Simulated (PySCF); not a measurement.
**UPBE0/cc-pVTZ run of AlNH2Cl (SMILES [NH2][Al][Cl])**

Aim: the vertical doublet–quartet gap of AlNH2Cl at UPBE0/cc-pVTZ, from 2 runs. The job is set up through a Python script.

The results are computed with PySCF 2.14.0.

**1. The system as given**

AlNH2Cl has 5 atoms, charge 0, and is taken as a doublet. SMILES: `[NH2][Al][Cl]`. Geometry: relaxed at PBE0-D4/def2-TZVP. This is one conformer, not always the lowest.

Bond lengths: N1–Al2 1.765 Å, Al2–Cl3 2.116 Å, N1–H4 1.007 Å, N1–H5 1.009 Å. Angles: N1–Al2–Cl3 116.7°, Al2–N1–H4 124.9°, Al2–N1–H5 124.1°, H4–N1–H5 111.0°.

**2. The energy at UPBE0/cc-pVTZ**

Contents of mol.xyz:

```xyz
5
AlClH2N
N     -0.549400     0.461700    -0.232000
Al     0.402600    -0.291600     1.049100
Cl     1.907000    -1.649700     0.440800
H     -1.293600     1.123300    -0.083500
H     -0.416600     0.282700    -1.215900
```

Contents of run.py:

```python
# [NH2][Al][Cl]
from pyscf import gto, dft

mol = gto.M(
    atom='mol.xyz',
    basis='cc-pvtz',
    spin=1,
    max_memory=1860,
    verbose=3,
)

calc0 = dft.UKS(mol)
calc0.xc = 'pbe0'
calc0.grids.level = 7
calc0.conv_tol = 1e-10
calc0.kernel()
if not calc0.converged:
    calc0 = calc0.newton().run(calc0.mo_coeff, calc0.mo_occ)

e_tot = calc0.e_tot
print('E = %.10f Eh' % e_tot)
```

Launch:

```sh
OMP_NUM_THREADS=1 python run.py
```

Output:

```text
converged SCF energy = -758.37691831557  <S^2> = 0.75210048  2S+1 = 2.0020994
E = -758.3769183156 Eh
```

Run time: 41 s. Hardware: 1 thread of Intel Xeon Platinum 8488C (Sapphire Rapids), shared host; peak memory 0.75 GiB.

**3. The quartet**

Contents of input.py:

```python
from pyscf import gto, dft

system = gto.M(
    atom='''
N     -1.038216     0.872487    -0.438416
Al     0.760804    -0.551044     1.982512
Cl     3.603708    -3.117481     0.832991
H     -2.444550     2.122729    -0.157792
H     -0.787260     0.534226    -2.297718
''',
    unit='bohr',
    charge=0,
    max_memory=1860,
    verbose=4,
    basis='cc-pvtz',
    spin=3,
)

mf = dft.UKS(system, xc='pbe0')
mf.conv_tol = 1e-10
mf.grids.level = 7
mf.kernel()
if not mf.converged:
    mf = mf.newton().run(mf.mo_coeff, mf.mo_occ)

etot = mf.e_tot
print('Final energy', etot)
```

Launch:

```sh
OMP_NUM_THREADS=1 python input.py
```

Output:

```text
PySCF version 2.14.0

[INPUT] num. atoms = 5
[INPUT] num. electrons = 39
[INPUT] charge = 0
[INPUT] spin (= nelec alpha-beta = 2S) = 3
[INPUT] symmetry False subgroup None
[INPUT] Mole.unit = bohr
[INPUT] Symbol           X                Y                Z      unit          X                Y                Z       unit  Magmom
[INPUT]  1 N     -0.549400247213   0.461700237224  -0.231999756103 AA   -1.038216000000   0.872487000000  -0.438416000000 Bohr   0.0
[INPUT]  2 Al     0.402600138777  -0.291599927014   1.049100170775 AA    0.760804000000  -0.551044000000   1.982512000000 Bohr   0.0
[INPUT]  3 Cl     1.907000148410  -1.649699900676   0.440799854101 AA    3.603708000000  -3.117481000000   0.832991000000 Bohr   0.0
[INPUT]  4 H     -1.293600150954   1.123299811759  -0.083499930465 AA   -2.444550000000   2.122729000000  -0.157792000000 Bohr   0.0
[INPUT]  5 H     -0.416600051069   0.282700224681  -1.215900002721 AA   -0.787260000000   0.534226000000  -2.297718000000 Bohr   0.0

nuclear repulsion = 119.524161969517
number of shells = 39
number of NR pGTOs = 192
number of NR cGTOs = 126
basis = cc-pvtz
ecp = {}

******** <class 'pyscf.dft.uks.UKS'> ********
method = UKS
initial guess = minao
damping factor = 0
level_shift factor = 0
DIIS = <class 'pyscf.scf.diis.CDIIS'>
diis_start_cycle = 1
diis_space = 8
diis_damp = 0
SCF conv_tol = 1e-10
SCF conv_tol_grad = None
SCF max_cycles = 50
direct_scf = True
direct_scf_tol = 1e-13
number electrons alpha = 21  beta = 18
XC library pyscf.dft.libxc version 7.0.0
    S. Lehtola, C. Steigemann, M. J.T. Oliveira, and M. A.L. Marques.,  SoftwareX 7, 1–5 (2018)
XC functionals = pbe0
radial grids:
    Treutler-Ahlrichs [JCP 102, 346 (1995); DOI:10.1063/1.469408] (M4) radial grids

becke partition: Becke, JCP 88, 2547 (1988); DOI:10.1063/1.454033
pruning grids: <function nwchem_prune>
grids dens level: 7
symmetrized grids: False
atomic radii adjust function: <function treutler_atomic_radii_adjust>
small_rho_cutoff = 0
Set gradient conv threshold to 1e-05
tot grids = 356608
init E= -758.453883587169
[... the frontier-level lines of each cycle are left out ...]


cycle= 1 E= -758.140460777793  delta_E= 0.313  |g|= 0.239  |ddm|= 1.39


cycle= 2 E= -757.807051350858  delta_E= 0.333  |g|= 0.696  |ddm|= 0.788


cycle= 3 E= -758.178471465836  delta_E= -0.371  |g|= 0.137  |ddm|= 0.653


cycle= 4 E= -758.185489662567  delta_E= -0.00702  |g|= 0.0633  |ddm|= 0.0764


cycle= 5 E= -758.187913001909  delta_E= -0.00242  |g|= 0.0288  |ddm|= 0.0491


cycle= 6 E= -758.188427301104  delta_E= -0.000514  |g|= 0.0112  |ddm|= 0.0241


cycle= 7 E= -758.188511998853  delta_E= -8.47e-05  |g|= 0.0041  |ddm|= 0.0104


cycle= 8 E= -758.188523974595  delta_E= -1.2e-05  |g|= 0.00151  |ddm|= 0.00509


cycle= 9 E= -758.188526048078  delta_E= -2.07e-06  |g|= 0.000588  |ddm|= 0.00254


cycle= 10 E= -758.188526356638  delta_E= -3.09e-07  |g|= 0.000231  |ddm|= 0.000928


cycle= 11 E= -758.188526410788  delta_E= -5.41e-08  |g|= 2.34e-05  |ddm|= 0.000533


cycle= 12 E= -758.188526411469  delta_E= -6.81e-10  |g|= 7.31e-06  |ddm|= 5.97e-05


cycle= 13 E= -758.188526411511  delta_E= -4.27e-11  |g|= 2.39e-06  |ddm|= 1.18e-05


Extra cycle  E= -758.188526411516  delta_E= -5e-12  |g|= 1.94e-06  |ddm|= 3.85e-06
converged SCF energy = -758.188526411516  <S^2> = 3.7549963  2S+1 = 4.0024974
Final energy -758.1885264115162
```

Wall time 48 s (1 thread of Intel Xeon Platinum 8488C (Sapphire Rapids), shared host); peak memory 0.75 GiB.

**4. Outcome**

At UPBE0/cc-pVTZ:

| quantity | value |
| --- | --- |
| doublet: total energy | -758.37692 Eh |
| doublet: dipole moment | 2.36 D |
| doublet: HOMO energy (highest over α and β) | -6.13 eV |
| doublet: LUMO energy (lowest over α and β) | -2.61 eV |
| doublet: ⟨S²⟩ | 0.752 |
| quartet: total energy | -758.18853 Eh |
| quartet: dipole moment | 6.58 D |
| quartet: HOMO energy (highest over α and β) | -2.92 eV |
| quartet: ⟨S²⟩ | 3.755 |
| vertical energy of the quartet above the doublet | 5.126 eV |

At this shape the quartet lies 5.13 eV (118 kcal/mol) above the doublet. Mulliken charges (doublet) run from -0.30 on N1 to +0.27 on Al2. Mulliken charges (quartet) run from -0.30 on Al2 to +0.18 on N1; they depend strongly on the basis.
